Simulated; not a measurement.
# CHB (singlet): one geometry, many settings at a displaced geometry (v1)

Aim: run CHB (singlet) at one geometry under a spread of methods and options, and see what each costs and gives.

Method: the settings change from run to run; program: unnamed code, Gaussian basis.

17 further runs of the same task are left out: 4 that didn't finish, 13 set aside as unsound or not needed. Runs told in other sessions of the task aren't counted.

### 1 What is computed

The geometry is a PBE0/def2-TZVP stationary point (not a proven minimum) with its atoms shifted at random (size 0.040 Å).

3 atoms, charge 0, spin multiplicity 1.

Atoms are counted from 1 here; the program's logs count them from 0.

Bond lengths: B1–C2 1.396 Å, C2–H3 1.154 Å. Angles: B1–C2–H3 132.4°.

### 2 CCSD on RHF/STO-3G

File in.yaml:

```yaml
crystal:
  periodic: [false, false, false]
  atoms:
    - {symbol: B, position_ang: [-0.001574, 0.090727, 0.791483]}
    - {symbol: C, position_ang: [-0.002407, -0.130793, -0.587290]}
    - {symbol: H, position_ang: [0.045557, 0.585423, -1.491120]}
basis:
  gaussian: {orbitals: STO-3G}
magnetization: {spin_polarized: false}
correlation: {method: ccsd, electrons: outside_noble_gas}
accuracy: high
```

Run with:

```sh
dft run in.yaml --threads 1 --pin off --events-out ev --progress --plain --max-ram 2393MiB
```

What it wrote:

```text
Functional definition: HF
  name "HF"
  cite "Fock, Z. Phys. 61, 126 (1930) doi:10.1007/BF01340294"
  parent pbe
  exchange = exact_x
  correlation = 0
169 factors; integrals over basis functions are off by at most 1.1e-8 eV
mean field evaluation 1: about -1685.9817 eV, gradient 1.5e1 eV
mean field evaluation 2: about -1685.9917 eV, gradient 1.5e1 eV
mean field evaluation 4: about -1687.0192 eV, gradient 2.1e0 eV
mean field evaluation 8: about -1687.1036 eV, gradient 1.4e-1 eV
mean field evaluation 16: about -1687.1039 eV, gradient 1.5e-8 eV
mean field evaluation 32: about -1686.6725 eV, gradient 6.5e-8 eV
mean field evaluation 64: about -1684.6079 eV, gradient 8.0e0 eV
mean field evaluation 96: about -1684.0774 eV, gradient 8.4e-4 eV
mean field evaluation 128: about -1687.1121 eV, gradient 1.5e-1 eV
mean field -1687.10392082 eV, -61.9999255299 hartree, gradient 1.5e-8 eV, S^2 0.000000; 8 other end points of the search recorded, 0 dependent functions left out; unrestricted orbitals would lower it
mean field evaluation 160: about -1690.2144 eV, gradient 6.7e-1 eV
determinant -1687.10392082 eV, -61.9999255299 hartree, with singles and doubles -1692.42431594 eV, -62.1954464444 hartree
determinant -1686.67247179 eV, -61.9840700706 hartree, with singles and doubles -1689.48947100 eV, -62.0875928820 hartree
determinant -1684.07737844 eV, -61.8887021492 hartree, with singles and doubles -1690.47212331 eV, -62.1237046883 hartree
mean field evaluation 192: about -1689.1243 eV, gradient 3.7e-1 eV
mean field evaluation 224: about -1687.1039 eV, gradient 6.1e-3 eV
mean field evaluation 256: about -1690.0544 eV, gradient 3.4e-1 eV
unrestricted determinant -1690.27903031 eV, -62.1166086515 hartree, S^2 1.4443
2 core orbitals not correlated: weight in the atoms' cores, before any rotation towards them, 1.000 or more for the frozen orbitals, at most 0.000 for the correlated occupied ones
reference -1687.10392082 eV, -61.9999255299 hartree; 4, 4 occupied and 5, 5 virtual orbitals, 169 factors
second order -3.59505706 eV of doubles, -0.00000000 eV of singles
cycle   1  -5.34213111 eV  change   -2.2e-2 eV  update   6.4e-3
cycle   2  -5.34728406 eV  change   -5.2e-3 eV  update   4.0e-3
cycle   3  -5.35535767 eV  change   -8.1e-3 eV  update   2.7e-3
cycle   4  -5.36249020 eV  change   -7.1e-3 eV  update   1.8e-3
cycle   5  -5.36408854 eV  change   -1.6e-3 eV  update   9.5e-4
cycle   6  -5.36558334 eV  change   -1.5e-3 eV  update   5.9e-4
cycle   7  -5.36475484 eV  change    8.3e-4 eV  update   3.5e-4
cycle   8  -5.36416708 eV  change    5.9e-4 eV  update   1.2e-4
cycle   9  -5.36390356 eV  change    2.6e-4 eV  update   4.3e-5
cycle  10  -5.36382389 eV  change    8.0e-5 eV  update   1.6e-5
cycle  11  -5.36381788 eV  change    6.0e-6 eV  update   7.4e-6
cycle  12  -5.36379750 eV  change    2.0e-5 eV  update   3.6e-6
cycle  13  -5.36379912 eV  change   -1.6e-6 eV  update   1.9e-6
cycle  14  -5.36380045 eV  change   -1.3e-6 eV  update   9.7e-7
cycle  15  -5.36380311 eV  change   -2.7e-6 eV  update   5.5e-7
cycle  16  -5.36380445 eV  change   -1.3e-6 eV  update   2.1e-7
cycle  17  -5.36380410 eV  change    3.4e-7 eV  update   1.1e-7
cycle  18  -5.36380417 eV  change   -6.5e-8 eV  update   6.9e-8
cycle  19  -5.36380250 eV  change    1.7e-6 eV  update   2.9e-7
cycle  20  -5.36380224 eV  change    2.6e-7 eV  update   1.6e-7
cycle  21  -5.36380158 eV  change    6.6e-7 eV  update   9.6e-8
cycle  22  -5.36380137 eV  change    2.1e-7 eV  update   3.3e-8
cycle  23  -5.36380136 eV  change    9.5e-9 eV  update   1.2e-8
cycle  24  -5.36380136 eV  change   -2.7e-9 eV  update   5.3e-9
cycle  25  -5.36380137 eV  change   -1.4e-8 eV  update   2.8e-9
cycle  26  -5.36380137 eV  change   -2.1e-9 eV  update   1.2e-9
cycle  27  -5.36380138 eV  change   -3.2e-9 eV  update  5.1e-10
cycle  28  -5.36380138 eV  change  -3.8e-10 eV  update  1.6e-10
WARN: the results are in doubt because among natural orbitals full CI differs from the method by -0.221 eV
Total energy: -1692.46772219 eV, -62.1970415948 hartree
In doubt: among natural orbitals full CI differs from the method by -0.221 eV
```

It took 0.39 s on 1 thread of Arm Neoverse V1, shared host.

From the report: correlation -5.3638 eV; T1 0.115; largest double amplitude 0.42. The program marks this result as in doubt; its last lines say why.

### 3 CCSDT(Q)/B/6-31G

Edit in.yaml of step 2 so:

```diff
@@ -7,5 +7,6 @@
 basis:
-  gaussian: {orbitals: STO-3G}
+  gaussian: {orbitals: 6-31G}
 magnetization: {spin_polarized: false}
-correlation: {method: ccsd, electrons: outside_noble_gas}
-accuracy: high
+hamiltonian: {xc: {name: PBE}}
+correlation: {method: ccsdt_q_b, electrons: valence}
+output: {forces: true}
```

Same command.

What it wrote:

```text
Functional definition: PBE
  name "PBE"
  cite "Perdew, Burke & Ernzerhof, Phys. Rev. Lett. 77, 3865 (1996) doi:10.1103/PhysRevLett.77.3865"
  parent pbe
  parameter kappa = 0.804
  parameter beta = 0.06672455060314922
  exchange = pbe_x(kappa = kappa, mu = beta*pi^2/3)
  correlation = pbe_c(beta = beta)
452 factors; integrals over basis functions are off by at most 2.0e-7 eV
mean field evaluation 1: about -1705.9653 eV, gradient 6.6e1 eV
mean field evaluation 2: about -1705.9591 eV, gradient 6.6e1 eV
mean field evaluation 4: about -1715.6408 eV, gradient 2.8e1 eV
mean field evaluation 8: about -1716.0710 eV, gradient 1.7e1 eV
mean field evaluation 16: about -1719.3331 eV, gradient 1.8e-6 eV
mean field evaluation 32: about -1718.9467 eV, gradient 6.5e0 eV
mean field evaluation 64: about -1693.9295 eV, gradient 2.2e1 eV
mean field evaluation 96: about -1695.8584 eV, gradient 2.4e1 eV
mean field -1719.33312266 eV, -63.1843268519 hartree, gradient 8.2e-6 eV, S^2 0.000000; 7 other end points of the search recorded, 0 dependent functions left out; unrestricted orbitals would lower it
unrestricted determinant -1712.17316338 eV, -62.9212032015 hartree, S^2 1.3481
2 core orbitals not correlated: weight in the atoms' cores, before any rotation towards them, 1.000 or more for the frozen orbitals, at most 0.000 for the correlated occupied ones
reference -1709.14482407 eV, -62.8099137847 hartree; 4, 4 occupied and 14, 14 virtual orbitals, 452 factors
second order -5.33308577 eV of doubles, -0.29334577 eV of singles
cycle   1  -5.00821542 eV  change    6.0e-1 eV  update   1.5e-1
cycle   2  -5.54867594 eV  change   -5.4e-1 eV  update   1.0e-1
cycle   3  -6.11076432 eV  change   -5.6e-1 eV  update   6.0e-2
cycle   4  -6.19360321 eV  change   -8.3e-2 eV  update   3.3e-2
cycle   5  -6.27308112 eV  change   -7.9e-2 eV  update   2.2e-2
cycle   6  -6.29748411 eV  change   -2.4e-2 eV  update   1.3e-2
cycle   7  -6.31474302 eV  change   -1.7e-2 eV  update   8.8e-3
cycle   8  -6.31563300 eV  change   -8.9e-4 eV  update   6.3e-3
cycle   9  -6.32380114 eV  change   -8.2e-3 eV  update   3.9e-3
cycle  10  -6.32594651 eV  change   -2.1e-3 eV  update   1.8e-3
cycle  11  -6.32555772 eV  change    3.9e-4 eV  update   8.5e-4
cycle  12  -6.32706442 eV  change   -1.5e-3 eV  update   5.1e-4
cycle  13  -6.32733496 eV  change   -2.7e-4 eV  update   2.6e-4
cycle  14  -6.32754398 eV  change   -2.1e-4 eV  update   1.7e-4
cycle  15  -6.32759462 eV  change   -5.1e-5 eV  update   1.0e-4
cycle  16  -6.32765304 eV  change   -5.8e-5 eV  update   5.9e-5
cycle  17  -6.32773827 eV  change   -8.5e-5 eV  update   3.5e-5
cycle  18  -6.32777414 eV  change   -3.6e-5 eV  update   1.5e-5
cycle  19  -6.32778268 eV  change   -8.5e-6 eV  update   6.9e-6
cycle  20  -6.32777163 eV  change    1.1e-5 eV  update   4.3e-6
cycle  21  -6.32777053 eV  change    1.1e-6 eV  update   2.1e-6
cycle  22  -6.32776551 eV  change    5.0e-6 eV  update   1.2e-6
cycle  23  -6.32776714 eV  change   -1.6e-6 eV  update   4.8e-7
cycle  24  -6.32776623 eV  change    9.1e-7 eV  update   3.8e-7
cycle  25  -6.32776600 eV  change    2.3e-7 eV  update   2.0e-7
perturbative correction -0.04869463 eV, -0.0017894947 hartree
the calculation of the forces begins
Total energy: -1715.52128470 eV, -63.0442443907 hartree
Atom 0 at    -0.001574     0.090727     0.791483 Å, force     0.000372     0.239373     1.552440 eV/Å
Atom 1 at    -0.002407    -0.130793    -0.587290 Å, force     0.072228     0.847150    -2.904229 eV/Å
Atom 2 at     0.045557     0.585423    -1.491120 Å, force    -0.072600    -1.086523     1.351789 eV/Å
Dipole moment:     0.000548     0.011386     0.010992 e Å
```

Run time: 3.5 s. Hardware: 1 thread of Arm Neoverse V1, shared host.

From the report: correlation -6.3765 eV; T1 0.030; largest double amplitude 0.48. The orbitals are Kohn-Sham ones, so correlation energy and T1 don't compare with those on Hartree-Fock orbitals.

### 4 CCSD/cc-pVDZ

Edit in.yaml of step 3 so:

```diff
@@ -7,6 +7,5 @@
 basis:
-  gaussian: {orbitals: 6-31G}
+  gaussian: {orbitals: cc-pVDZ}
 magnetization: {spin_polarized: false}
-hamiltonian: {xc: {name: PBE}}
-correlation: {method: ccsdt_q_b, electrons: valence}
-output: {forces: true}
+hamiltonian: {xc: {name: PBE0}}
+correlation: {method: ccsd, electrons: outside_noble_gas, diis_vectors: 2}
```

The command is unchanged.

What it wrote:

```text
Functional definition: PBE0
  name "PBE0"
  cite "Adamo & Barone, J. Chem. Phys. 110, 6158 (1999) doi:10.1063/1.478522"
  cite "Perdew, Burke & Ernzerhof, Phys. Rev. Lett. 77, 3865 (1996) doi:10.1103/PhysRevLett.77.3865"
  parent pbe
  parameter a = 0.25
  parameter kappa = 0.804
  parameter beta = 0.06672455060314922
  exchange = (1 - a)*pbe_x(kappa = kappa, mu = beta*pi^2/3) + a*exact_x
  correlation = pbe_c(beta = beta)
310 factors; integrals over basis functions are off by at most 1.1e-3 eV
mean field evaluation 1: about -1710.5999 eV, gradient 5.4e1 eV
mean field evaluation 2: about -1710.5987 eV, gradient 5.4e1 eV
mean field evaluation 4: about -1719.1584 eV, gradient 1.2e1 eV
mean field evaluation 8: about -1719.7732 eV, gradient 3.8e-1 eV
mean field evaluation 16: about -1719.7735 eV, gradient 1.9e-5 eV
mean field evaluation 32: about -1687.6555 eV, gradient 2.4e1 eV
mean field -1719.77350818 eV, -63.2005107212 hartree, gradient 2.2e-6 eV, S^2 0.000000; 4 other end points of the search recorded, 0 dependent functions left out; unrestricted orbitals would lower it
mean field evaluation 64: about -1712.8369 eV, gradient 2.2e-1 eV
unrestricted determinant -1712.85391915 eV, -62.9462205146 hartree, S^2 1.2957
2 core orbitals not correlated: weight in the atoms' cores, before any rotation towards them, 1.000 or more for the frozen orbitals, at most 0.000 for the correlated occupied ones
reference -1710.21328674 eV, -62.8491790636 hartree; 4, 4 occupied and 27, 27 virtual orbitals, 310 factors
second order -6.49632807 eV of doubles, -0.19360002 eV of singles
cycle   1  -6.27772397 eV  change    4.0e-1 eV  update   1.4e-1
cycle   2  -6.68882088 eV  change   -4.1e-1 eV  update   6.9e-2
cycle   3  -6.92724949 eV  change   -2.4e-1 eV  update   4.1e-2
cycle   4  -6.96841460 eV  change   -4.1e-2 eV  update   1.9e-2
cycle   5  -7.01082418 eV  change   -4.2e-2 eV  update   1.0e-2
cycle   6  -7.00527625 eV  change    5.5e-3 eV  update   4.8e-3
cycle   7  -7.00818769 eV  change   -2.9e-3 eV  update   2.7e-3
cycle   8  -7.00465170 eV  change    3.5e-3 eV  update   1.5e-3
cycle   9  -7.00481571 eV  change   -1.6e-4 eV  update   1.1e-3
cycle  10  -7.00294680 eV  change    1.9e-3 eV  update   7.1e-4
cycle  11  -7.00295058 eV  change   -3.8e-6 eV  update   4.5e-4
cycle  12  -7.00231671 eV  change    6.3e-4 eV  update   3.1e-4
cycle  13  -7.00241252 eV  change   -9.6e-5 eV  update   1.7e-4
cycle  14  -7.00223331 eV  change    1.8e-4 eV  update   1.2e-4
cycle  15  -7.00223480 eV  change   -1.5e-6 eV  update   7.9e-5
cycle  16  -7.00215872 eV  change    7.6e-5 eV  update   5.9e-5
cycle  17  -7.00215190 eV  change    6.8e-6 eV  update   4.1e-5
cycle  18  -7.00212921 eV  change    2.3e-5 eV  update   3.0e-5
cycle  19  -7.00211811 eV  change    1.1e-5 eV  update   2.1e-5
cycle  20  -7.00212317 eV  change   -5.1e-6 eV  update   1.4e-5
cycle  21  -7.00212061 eV  change    2.6e-6 eV  update   1.1e-5
cycle  22  -7.00212773 eV  change   -7.1e-6 eV  update   6.2e-6
cycle  23  -7.00212957 eV  change   -1.8e-6 eV  update   5.0e-6
cycle  24  -7.00213422 eV  change   -4.6e-6 eV  update   3.5e-6
WARN: the results are in doubt because among natural orbitals full CI differs from the method by -0.128 eV
Total energy: -1717.21542096 eV, -63.1065027500 hartree
In doubt: among natural orbitals full CI differs from the method by -0.128 eV
```

Run time: 1.1 s. Hardware: 1 thread of Arm Neoverse V1, shared host.

From the report: correlation -7.0021 eV; T1 0.018; largest double amplitude 0.31. The orbitals are Kohn-Sham ones, so correlation energy and T1 don't compare with those on Hartree-Fock orbitals. Mind the lines of doubt at the end of the log.

### 5 CCSD on RHF/cc-pVDZ

Edit in.yaml of step 4 so:

```diff
@@ -9,3 +9,2 @@
 magnetization: {spin_polarized: false}
-hamiltonian: {xc: {name: PBE0}}
-correlation: {method: ccsd, electrons: outside_noble_gas, diis_vectors: 2}
+correlation: {method: ccsd, electrons: valence}
```

Same command.

What it wrote:

```text
Functional definition: HF
  name "HF"
  cite "Fock, Z. Phys. 61, 126 (1930) doi:10.1007/BF01340294"
  parent pbe
  exchange = exact_x
  correlation = 0
310 factors; integrals over basis functions are off by at most 1.1e-3 eV
mean field evaluation 1: about -1707.7918 eV, gradient 2.5e1 eV
mean field evaluation 2: about -1707.7937 eV, gradient 2.5e1 eV
mean field evaluation 4: about -1710.2949 eV, gradient 3.2e0 eV
mean field evaluation 8: about -1710.5647 eV, gradient 3.8e-1 eV
mean field evaluation 16: about -1710.5823 eV, gradient 8.9e-1 eV
mean field evaluation 32: about -1710.4879 eV, gradient 1.2e0 eV
mean field evaluation 64: about -1708.2241 eV, gradient 1.0e0 eV
mean field evaluation 96: about -1710.6084 eV, gradient 5.5e-2 eV
mean field evaluation 128: about -1710.6085 eV, gradient 2.6e-3 eV
mean field evaluation 160: about -1708.3536 eV, gradient 4.0e0 eV
mean field evaluation 192: about -1708.2303 eV, gradient 4.1e-1 eV
mean field evaluation 224: about -1709.7260 eV, gradient 2.9e0 eV
mean field -1710.60849522 eV, -62.8637027073 hartree, gradient 1.4e-6 eV, S^2 0.000000; 12 other end points of the search recorded, 0 dependent functions left out; unrestricted orbitals would lower it
mean field evaluation 256: about -1710.5221 eV, gradient 1.3e0 eV
mean field evaluation 288: about -1710.9284 eV, gradient 2.3e0 eV
mean field evaluation 320: about -1712.4160 eV, gradient 4.1e0 eV
mean field evaluation 352: about -1712.8521 eV, gradient 3.8e-2 eV
mean field evaluation 384: about -1712.7717 eV, gradient 4.0e-1 eV
mean field evaluation 416: about -1712.8517 eV, gradient 3.8e-1 eV
determinant -1710.60849522 eV, -62.8637027073 hartree, with singles and doubles -1717.07737219 eV, -63.1014295512 hartree
determinant -1710.57162158 eV, -62.8623476261 hartree, with singles and doubles -1717.27708656 eV, -63.1087689188 hartree
determinant -1710.44322969 eV, -62.8576293112 hartree, with singles and doubles -1715.73416256 eV, -63.0520675077 hartree
determinant -1708.22826327 eV, -62.7762307965 hartree, with singles and doubles -1716.01086055 eV, -63.0622359714 hartree
determinant -1710.60849522 eV, -62.8637027073 hartree, with singles and doubles -1717.28361439 eV, -63.1090088120 hartree
determinant -1710.57162158 eV, -62.8623476261 hartree, with singles and doubles -1717.28249742 eV, -63.1089677643 hartree
unrestricted determinant -1712.85391915 eV, -62.9462205147 hartree, S^2 1.2957
2 core orbitals not correlated: weight in the atoms' cores, before any rotation towards them, 1.000 or more for the frozen orbitals, at most 0.000 for the correlated occupied ones
reference -1710.57162158 eV, -62.8623476261 hartree; 4, 4 occupied and 27, 27 virtual orbitals, 310 factors
second order -5.50029718 eV of doubles, -0.00000000 eV of singles
cycle   1  -6.71087374 eV  change    2.1e-6 eV  update   3.5e-6
cycle   2  -6.71086669 eV  change    7.0e-6 eV  update   2.4e-6
cycle   3  -6.71086552 eV  change    1.2e-6 eV  update   1.5e-6
WARN: the results are in doubt because among natural orbitals full CI differs from the method by -0.173 eV
Total energy: -1717.28248710 eV, -63.1089673852 hartree
In doubt: among natural orbitals full CI differs from the method by -0.173 eV
```

Run time: 1.4 s. Hardware: 1 thread of Arm Neoverse V1, shared host.

From the report: correlation -6.7109 eV; T1 0.102; largest double amplitude 0.32. The program marks this result as in doubt; its last lines say why.

### 6 BCCD(T) on RHF/cc-pVDZ

Edit in.yaml of step 5 so:

```diff
@@ -9,2 +9,3 @@
 magnetization: {spin_polarized: false}
-correlation: {method: ccsd, electrons: valence}
+correlation: {method: bccd_t, electrons: outside_noble_gas}
+scf: {omitted_lower_state_checks: [cluster_reference]}
```

Launched as before.

What it wrote:

```text
Functional definition: HF
  name "HF"
  cite "Fock, Z. Phys. 61, 126 (1930) doi:10.1007/BF01340294"
  parent pbe
  exchange = exact_x
  correlation = 0
these checks for a lower state are left out or cut short: cluster_reference
310 factors; integrals over basis functions are off by at most 1.1e-3 eV
mean field evaluation 1: about -1707.7918 eV, gradient 2.5e1 eV
mean field evaluation 2: about -1707.7937 eV, gradient 2.5e1 eV
mean field evaluation 4: about -1710.2949 eV, gradient 3.2e0 eV
mean field evaluation 8: about -1710.5647 eV, gradient 3.8e-1 eV
mean field evaluation 16: about -1710.5823 eV, gradient 8.9e-1 eV
mean field evaluation 32: about -1710.5703 eV, gradient 1.2e-2 eV
mean field evaluation 64: about -1710.3390 eV, gradient 4.2e0 eV
mean field -1710.60849522 eV, -62.8637027073 hartree, gradient 1.4e-6 eV, S^2 0.000000; 10 other end points of the search recorded, 0 dependent functions left out; unrestricted orbitals would lower it
2 core orbitals not correlated: weight in the atoms' cores, before any rotation towards them, 1.000 or more for the frozen orbitals, at most 0.000 for the correlated occupied ones
reference -1710.60849522 eV, -62.8637027073 hartree; 4, 4 occupied and 27, 27 virtual orbitals, 310 factors
second order -5.00888560 eV of doubles, -0.00000000 eV of singles
cycle   1  -5.61112116 eV  change   -6.0e-1 eV  update   1.5e-1
cycle   2  -6.04370288 eV  change   -4.3e-1 eV  update   7.9e-2
cycle   3  -6.37747227 eV  change   -3.3e-1 eV  update   7.9e-2
cycle   4  -6.41199769 eV  change   -3.5e-2 eV  update   5.0e-2
cycle   5  -6.43309756 eV  change   -2.1e-2 eV  update   3.7e-2
cycle   6  -6.55782244 eV  change   -1.2e-1 eV  update   2.7e-2
cycle   7  -6.37850057 eV  change    1.8e-1 eV  update   2.0e-2
cycle   8  -6.46599827 eV  change   -8.7e-2 eV  update   2.7e-2
cycle   9  -6.51129342 eV  change   -4.5e-2 eV  update   2.2e-2
cycle  10  -6.52826824 eV  change   -1.7e-2 eV  update   1.9e-2
cycle  11  -6.74428613 eV  change   -2.2e-1 eV  update   1.5e-2
cycle  12  -6.77004982 eV  change   -2.6e-2 eV  update   2.3e-2
cycle  13  -6.73426620 eV  change    3.6e-2 eV  update   2.4e-2
cycle  14  -6.78707869 eV  change   -5.3e-2 eV  update   2.2e-2
cycle  15  -6.92751453 eV  change   -1.4e-1 eV  update   2.3e-2
cycle  16  -6.83797012 eV  change    9.0e-2 eV  update   3.3e-2
cycle  17  -6.59995186 eV  change    2.4e-1 eV  update   2.1e-2
cycle  18  -6.63306700 eV  change   -3.3e-2 eV  update   5.1e-3
cycle  19  -6.65624786 eV  change   -2.3e-2 eV  update   3.8e-3
cycle  20  -6.63041167 eV  change    2.6e-2 eV  update   6.1e-3
cycle  21  -6.61435338 eV  change    1.6e-2 eV  update   1.4e-3
cycle  22  -6.62480688 eV  change   -1.0e-2 eV  update   2.1e-3
cycle  23  -6.62184218 eV  change    3.0e-3 eV  update   9.1e-4
cycle  24  -6.62182175 eV  change    2.0e-5 eV  update   3.4e-4
cycle  25  -6.62195756 eV  change   -1.4e-4 eV  update   3.4e-4
cycle  26  -6.62167447 eV  change    2.8e-4 eV  update   2.2e-4
cycle  27  -6.62180138 eV  change   -1.3e-4 eV  update   1.1e-4
cycle  28  -6.62179468 eV  change    6.7e-6 eV  update   7.2e-5
cycle  29  -6.62172870 eV  change    6.6e-5 eV  update   1.9e-5
cycle  30  -6.62173887 eV  change   -1.0e-5 eV  update   5.3e-6
cycle  31  -6.62174290 eV  change   -4.0e-6 eV  update   3.0e-6
perturbative correction -0.58381111 eV, -0.0214546625 hartree
Total energy: -1717.81404923 eV, -63.1285019329 hartree
Checks for a lower state left out: cluster_reference
```

Run time: 0.6 s. Hardware: 1 thread of Arm Neoverse V1, shared host.

From the report: correlation -7.2056 eV; largest double amplitude 0.32.

[end of part 1 of 2]
